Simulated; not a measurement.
# H₂Cl radical (built from SMILES [Cl].[H][H]): single points off equilibrium

Aim: energy, forces and dipole at a displaced guess of a reacting structure, from CCSD(T) and from density functionals.

Method: single points in def2-TZVPP; program: unnamed code, Gaussian basis.

Cores are frozen in the correlated methods. Orbitals are unrestricted.

### 1 Where the work starts

3 atoms, charge 0, spin multiplicity 2.

Atoms are counted from 1 here; the program's logs count them from 0.

Bond lengths: H1–Cl3 1.495 Å.

As a file:

```xyz
3
ClH2
H     0.2661   -0.1683   -0.4860
H    -0.6606   -0.5273   -0.2006
Cl    0.4220    0.6858    0.7311
```

### 2 CCSD(T)/def2-TZVPP

run/in.yaml reads:

```yaml
crystal:
  periodic: [false, false, false]
  atoms:
    - {symbol: H, position_ang: [0.266100, -0.168300, -0.486000]}
    - {symbol: H, position_ang: [-0.660600, -0.527300, -0.200600]}
    - {symbol: Cl, position_ang: [0.422000, 0.685800, 0.731100]}
basis:
  gaussian: {orbitals: def2-TZVPP}
magnetization: {spin_polarized: true, initial_magnetization: 1}
correlation: {method: ccsd_t}
scf: {omitted_lower_state_checks: [cluster_reference]}
output: {forces: true}
```

No record of the launch command was kept for these runs.

Standard output, cut to the lines that bear on the results:

```text
Functional definition: HF
  name "HF"
  cite "Fock, Z. Phys. 61, 126 (1930) doi:10.1007/BF01340294"
  parent pbe
[...]
397 factors; integrals over basis functions are off by at most 9.9e-4 eV
[...]
mean field -12532.12309713 eV, -460.5470292415 hartree, gradient 2.4e-6 eV, S^2 0.785359; 0 other end points of the search recorded, 0 dependent functions left out
5 core orbitals not correlated: weight in the atoms' cores, before any rotation towards them, 1.000 or more for the frozen orbitals, at most 0.000 for the correlated occupied ones
reference -12532.12309713 eV, -460.5470292415 hartree; 5, 4 occupied and 60, 61 virtual orbitals, 397 factors
second order -5.91832299 eV of doubles, -0.00000000 eV of singles
cycle   1  -6.38191503 eV  change   -4.6e-1 eV  update   5.3e-2
[...]
cycle  13  -6.60802406 eV  change    1.8e-6 eV  update   1.5e-6
perturbative correction -0.25951370 eV, -0.0095369527 hartree
[...]
Total energy: -12538.99063489 eV, -460.7994065992 hartree
Atom 0 at     0.266100    -0.168300    -0.486000 Å, force    -1.175553    -0.184337     0.794104 eV/Å
Atom 1 at    -0.660600    -0.527300    -0.200600 Å, force     0.247623    -0.623416    -1.222849 eV/Å
Atom 2 at     0.422000     0.685800     0.731100 Å, force     0.927930     0.807754     0.428746 eV/Å
Dipole moment:    -0.020682    -0.109260    -0.155013 e Å
Checks for a lower state left out: cluster_reference
```

Run time: 2.7 s. Hardware: 4 threads, shared host; peak memory 0.33 GiB.

### 3 PBE0-D4/def2-TZVPP

run/in.yaml: that of step 2 with these lines changed.

```diff
@@ -9,4 +9,3 @@
 magnetization: {spin_polarized: true, initial_magnetization: 1}
-correlation: {method: ccsd_t}
-scf: {omitted_lower_state_checks: [cluster_reference]}
-output: {forces: true}
+hamiltonian: {xc: pbe0, dispersion: d4}
+output: {forces: true, orbitals: {seedname: orbitals}}
```

The log in run was not kept; the run's report gives a total energy of -12548.335484 eV.

It took 0.4 s on 4 threads, shared host.

### 4 wB97M-V/def2-TZVPP

run/in.yaml: that of step 3 with these lines changed.

```diff
@@ -9,3 +9,3 @@
 magnetization: {spin_polarized: true, initial_magnetization: 1}
-hamiltonian: {xc: pbe0, dispersion: d4}
-output: {forces: true, orbitals: {seedname: orbitals}}
+hamiltonian: {xc: {name: wB97M-V}}
+output: {forces: true}
```

Standard output, cut to the lines that bear on the results:

```text
Functional definition: wB97M-V
  name "wB97M-V"
  cite "Mardirossian & Head-Gordon, J. Chem. Phys. 144, 214110 (2016) doi:10.1063/1.4952647"
  cite "Becke, J. Chem. Phys. 107, 8554 (1997) doi:10.1063/1.475007"
  cite "Vydrov & Van Voorhis, J. Chem. Phys. 133, 244103 (2010) doi:10.1063/1.3521275"
  # Of w^i u^j: cxij and so on, Table III.
[...]
  gx(w, u) = 1 - cx + cx01*u + cx10*w
  gss(w, u) = css00 + css04*u^4 + css10*w + css20*w^2 + css43*w^4*u^3
  gos(w, u) = cos00 + cos10*w + (cos20 + cos21*u)*w^2 + (cos60 + cos61*u)*w^6
[...]
      + integral(e_c_pw_mod_opposite_spin*gos(b97_w_opposite, b97_u_opposite)) + vv10(b, c)
428 factors; their error is unknown
82 factors; integrals over basis functions are off by at most 7.3e-5 eV
[...]
mean field -12551.40622799 eV, -461.2556712299 hartree, gradient 1.3e-5 eV, S^2 0.755407; 0 other end points of the search recorded, 0 dependent functions left out
[...]
reference -12551.40625555 eV, -461.2556722428 hartree; 10, 9 occupied and 60, 61 virtual orbitals, 428 factors
Total energy: -12551.40625555 eV, -461.2556722428 hartree
Atom 0 at     0.266100    -0.168300    -0.486000 Å, force    -1.204319    -0.282436     0.664362 eV/Å
Atom 1 at    -0.660600    -0.527300    -0.200600 Å, force     0.297719    -0.575849    -1.193391 eV/Å
Atom 2 at     0.422000     0.685800     0.731100 Å, force     0.906600     0.858285     0.529029 eV/Å
Dipole moment:    -0.024676    -0.117473    -0.164408 e Å
```

Wall time 1.3 s (4 threads, shared host); peak memory 0.16 GiB.

### 5 r2SCAN-D4/def2-TZVPP

run/in.yaml: that of step 4 with these lines changed.

```diff
@@ -9,3 +9,3 @@
 magnetization: {spin_polarized: true, initial_magnetization: 1}
-hamiltonian: {xc: {name: wB97M-V}}
+hamiltonian: {xc: r2scan, dispersion: d4}
 output: {forces: true}
```

Standard output, cut to the lines that bear on the results:

```text
Functional definition: r2SCAN
  name "r2SCAN"
  cite "Furness, Kaplan, Ning, Perdew & Sun, J. Phys. Chem. Lett. 11, 8208 (2020) doi:10.1021/acs.jpclett.0c02405"
  cite "Furness, Kaplan, Ning, Perdew & Sun, J. Phys. Chem. Lett. 11, 9248 (2020) doi:10.1021/acs.jpclett.0c03077"
  parent r2scan
[...]
412 factors; their error is unknown
[...]
mean field -12551.69160040 eV, -461.2661584727 hartree, gradient 2.5e-5 eV, S^2 0.757629; 0 other end points of the search recorded, 0 dependent functions left out
[...]
reference -12551.69160866 eV, -461.2661587759 hartree; 10, 9 occupied and 60, 61 virtual orbitals, 412 factors
Total energy: -12551.69610162 eV, -461.2663238894 hartree
Atom 0 at     0.266100    -0.168300    -0.486000 Å, force    -1.061667    -0.166933     0.716449 eV/Å
Atom 1 at    -0.660600    -0.527300    -0.200600 Å, force     0.134909    -0.662374    -1.180633 eV/Å
Atom 2 at     0.422000     0.685800     0.731100 Å, force     0.926758     0.829307     0.464184 eV/Å
Dipole moment:    -0.030775    -0.124965    -0.170705 e Å
```

It took 0.85 s on 4 threads, shared host.

### 6 PBE-D4/def2-TZVPP

run/in.yaml: that of step 5 with these lines changed.

```diff
@@ -9,3 +9,3 @@
 magnetization: {spin_polarized: true, initial_magnetization: 1}
-hamiltonian: {xc: r2scan, dispersion: d4}
+hamiltonian: {xc: pbe, dispersion: d4}
 output: {forces: true}
```

Standard output, cut to the lines that bear on the results:

```text
Functional definition: PBE
  name "PBE"
  cite "Perdew, Burke & Ernzerhof, Phys. Rev. Lett. 77, 3865 (1996) doi:10.1103/PhysRevLett.77.3865"
[... 1 set-up line as earlier in the session ...]
[...]
412 factors; their error is unknown
[...]
mean field -12547.39064064 eV, -461.1081011168 hartree, gradient 1.1e-5 eV, S^2 0.754270; 0 other end points of the search recorded, 0 dependent functions left out
[...]
reference -12547.39066623 eV, -461.1081020571 hartree; 10, 9 occupied and 60, 61 virtual orbitals, 412 factors
Total energy: -12547.41038980 eV, -461.1088268849 hartree
Atom 0 at     0.266100    -0.168300    -0.486000 Å, force    -1.041717    -0.289258     0.503006 eV/Å
Atom 1 at    -0.660600    -0.527300    -0.200600 Å, force     0.154512    -0.607054    -1.110598 eV/Å
Atom 2 at     0.422000     0.685800     0.731100 Å, force     0.887205     0.896312     0.607591 eV/Å
Dipole moment:    -0.027442    -0.113860    -0.156089 e Å
```

It took 0.35 s on 4 threads, shared host.

### 7 r2SCAN0-D4/def2-TZVPP

run/in.yaml: that of step 6 with these lines changed.

```diff
@@ -9,3 +9,3 @@
 magnetization: {spin_polarized: true, initial_magnetization: 1}
-hamiltonian: {xc: pbe, dispersion: d4}
+hamiltonian: {xc: {name: r2SCAN0}, dispersion: d4}
 output: {forces: true}
```

The log in run was not kept; the run's report gives a total energy of -12551.530218 eV.

Run time: 0.85 s. Hardware: 4 threads, shared host; peak memory 0.13 GiB.

### 8 HSE06-D4/def2-TZVPP

run/in.yaml: that of step 7 with these lines changed.

```diff
@@ -9,3 +9,3 @@
 magnetization: {spin_polarized: true, initial_magnetization: 1}
-hamiltonian: {xc: {name: r2SCAN0}, dispersion: d4}
+hamiltonian: {xc: hse06, dispersion: d4}
 output: {forces: true}
```

Standard output, cut to the lines that bear on the results:

```text
Functional definition: HSE06
  name "HSE06"
  cite "Heyd, Scuseria & Ernzerhof, J. Chem. Phys. 118, 8207 (2003) doi:10.1063/1.1564060"
  cite "Krukau, Vydrov, Izmaylov & Scuseria, J. Chem. Phys. 125, 224106 (2006) doi:10.1063/1.2404663"
  cite "Heyd & Scuseria, J. Chem. Phys. 120, 7274 (2004) doi:10.1063/1.1668634"
  cite "Ernzerhof & Perdew, J. Chem. Phys. 109, 3313 (1998) doi:10.1063/1.476928"
[... 2 set-up lines as earlier in the session ...]
[...]
  # The whole range is PBE's own exchange, as in plane waves. The composition of these papers is wPBEh.
[...]
443 factors; their error is unknown
34 factors; integrals over basis functions are off by at most 3.2e-6 eV
[...]
mean field -12548.10174186 eV, -461.1342336043 hartree, gradient 2.5e-5 eV, S^2 0.757836; 0 other end points of the search recorded, 0 dependent functions left out
[...]
reference -12548.10176745 eV, -461.1342345450 hartree; 10, 9 occupied and 60, 61 virtual orbitals, 443 factors
Total energy: -12548.11629402 eV, -461.1347683866 hartree
Atom 0 at     0.266100    -0.168300    -0.486000 Å, force    -1.162502    -0.232741     0.704874 eV/Å
Atom 1 at    -0.660600    -0.527300    -0.200600 Å, force     0.272056    -0.578771    -1.174298 eV/Å
Atom 2 at     0.422000     0.685800     0.731100 Å, force     0.890446     0.811511     0.469424 eV/Å
Dipole moment:    -0.032297    -0.123792    -0.167427 e Å
```

Run time: 0.45 s. Hardware: 4 threads, shared host.

### 9 Side by side

| method | RMS force component (eV/Å) | RMS error against CCSD(T) (eV/Å) | angle to CCSD(T) forces (°) | dipole (D) |
| --- | --- | --- | --- | --- |
| CCSD(T) | 0.795 | reference | reference | 0.92 |
| PBE0-D4 | 0.772 | 0.045 | 2.8 | 1.01 |
| wB97M-V | 0.793 | 0.071 | 5.2 | 0.98 |
| r2SCAN-D4 | 0.766 | 0.064 | 4.2 | 1.03 |
| PBE-D4 | 0.746 | 0.140 | 9.8 | 0.94 |
| r2SCAN0-D4 | 0.782 | 0.030 | 1.9 | 1.07 |
| HSE06-D4 | 0.772 | 0.045 | 2.8 | 1.01 |

Energy less the free neutral atoms in their ground states at the same level (atoms from separate runs):

Differences are taken before rounding.

| method | rung | energy less atoms (kJ/mol) | from CCSD(T) (kJ/mol) |
| --- | --- | --- | --- |
| PBE-D4 | GGA | -396.9 | -42.1 |
| r2SCAN-D4 | meta-GGA | -392.6 | -37.8 |
| PBE0-D4 | hybrid | -376.3 | -21.5 |
| r2SCAN0-D4 | hybrid | -378.4 | -23.6 |
| HSE06-D4 | screened hybrid | -377.1 | -22.3 |
| wB97M-V | range-separated hybrid | -373.6 | -18.7 |
| Hartree-Fock | wavefunction | -185.2 | +169.6 |
| MP2 | wavefunction | -340.3 | +14.5 |
| CCSD | wavefunction | -344.9 | +9.9 |
| CCSD(T) | wavefunction | -354.8 | 0 |

What each level took, beside its miss in the forces (shared host):

| method | time | RMS force error (eV/Å) |
| --- | --- | --- |
| CCSD(T) | 2.7 s | 0 |
| PBE0-D4 | 0.4 s | 0.045 |
| wB97M-V | 1.3 s | 0.071 |
| r2SCAN-D4 | 0.85 s | 0.064 |
| PBE-D4 | 0.35 s | 0.140 |
| r2SCAN0-D4 | 0.85 s | 0.030 |
| HSE06-D4 | 0.45 s | 0.045 |

### 10 Results

| quantity | value |
| --- | --- |
| energy less free atoms, CCSD(T)/def2-TZVPP | -354.8 kJ/mol |
| RMS force component | 0.746 to 0.795 eV/Å over the methods |
| RMS force error | PBE0-D4 0.045, wB97M-V 0.071, r2SCAN-D4 0.064, PBE-D4 0.140, r2SCAN0-D4 0.030, HSE06-D4 0.045 eV/Å |
| HOMO and LUMO, PBE0-D4 | -7.22 and -3.08 eV |
| T1 diagnostic | 0.017 |

What this shows: Against CCSD(T) the functionals' energies less atoms differ by -42.1 to -18.7 kJ/mol, PBE-D4 by -42.1 kJ/mol. CCSD(T) in triple zeta still lacks some correlation energy of the bonds, so part of these gaps is its own basis error and they don't rank the functionals. For forces r2SCAN0-D4 does best and PBE-D4 worst. Frozen-core CCSD(T) forces in triple zeta carry basis errors of their own, and this is one geometry, so small gaps rank nothing.
